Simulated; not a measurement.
**BH₃Cl (doublet): trial inputs and their diagnosis at distance B1–H4 along a hydrogen transfer = 1.460 Å**

1 input is run for BH₃Cl (doublet) as typed; the log has to tell whether the result can be used and what must change.

Computed with an electronic-structure code, Gaussian basis. Level: the settings change from run to run.

## (1) The geometry

The geometry derives from fragments relaxed apart (PBE0/def2-TZVP) and kept rigid, so it is no stationary point. A hydrogen atom is moved between rigid fragments.

5 atoms, charge 0, spin multiplicity 2.

Atoms are counted from 1 here; the program's logs count them from 0.

Bond lengths: B1–H2 1.193 Å, B1–H3 1.193 Å, H4–Cl5 1.394 Å. Angles: H2–B1–H3 120.0°.

## (2) Attempt 1

in.yaml reads:

```yaml
crystal:
  periodic: [false, false, false]
  atoms:
    - {symbol: B, position_ang: [-2.058349, 0.000000, 0.000000]}
    - {symbol: H, position_ang: [-2.655082, 1.033571, 0.000000]}
    - {symbol: H, position_ang: [-2.655082, -1.033571, 0.000000]}
    - {symbol: H, position_ang: [-0.598349, 0.000000, 0.000000]}
    - {symbol: Cl, position_ang: [0.795651, 0.000000, 0.000000]}
basis:
  gaussian: {orbitals: cc-pVDZ}
magnetization: {spin_polarized: false, initial_magnetization: 5}
hamiltonian: {pseudopotentials: {relativity: scalar}}
correlation: {method: ccsd_t, electrons: outside_noble_gas}
scf: {omitted_lower_state_checks: [cluster_reference]}
```

Launch:

```
$ dft run in.yaml --threads 1 --pin off --events-out ev --progress --plain --max-ram 2393MiB
```

The log of the run, cut to the lines that bear on the results:

```text
Functional definition: HF
  name "HF"
  cite "Fock, Z. Phys. 61, 126 (1930) doi:10.1007/BF01340294"
  parent pbe
[...]
454 factors; integrals over basis functions are off by at most 1.3e-3 eV
[...]
a density is far from that of the atoms, so the factors are made again for it
489 factors; integrals over basis functions are off by at most 1.3e-3 eV
[...]
mean field -13239.25870777 eV, -486.5337836185 hartree, gradient 3.2e-6 eV, S^2 8.750000; 27 other end points of the search recorded, 0 dependent functions left out
6 core orbitals not correlated: weight in the atoms' cores, before any rotation towards them, 1.000 or more for the frozen orbitals, at most 0.000 for the correlated occupied ones
reference -13239.25870777 eV, -486.5337836185 hartree; 9, 4 occupied and 32, 37 virtual orbitals, 489 factors
second order -5.29328163 eV of doubles, -0.12791241 eV of singles
cycle   1  -6.12806795 eV  change   -7.1e-1 eV  update   6.6e-2
[...]
cycle  21  -6.46489201 eV  change    6.5e-6 eV  update   1.2e-5
perturbative correction -0.15133098 eV, -0.0055613111 hartree
Total energy: -13245.87493076 eV, -486.7769253288 hartree
Relativity: scalar
Checks for a lower state left out: cluster_reference
```

Wall time 7 s (1 thread of Arm Neoverse V1, shared host).

What is wrong: The run converged, which proves nothing about the input. Far too many unpaired electrons are asked for. Its energy belongs to the state of multiplicity 6, not to the doublet that was meant. Cure: set initial_magnetization to that of the wanted state.

## (3) Summary

```tsv
attempt	level	ended	cause	time
1	CCSD(T) on ROHF/cc-pVDZ	converged	far too many unpaired electrons are asked for	7 s
```

1 converged. The input that converges on a wrong geometry or spin is the dangerous one: no error points at it, so geometry and ⟨S²⟩ have to be checked.
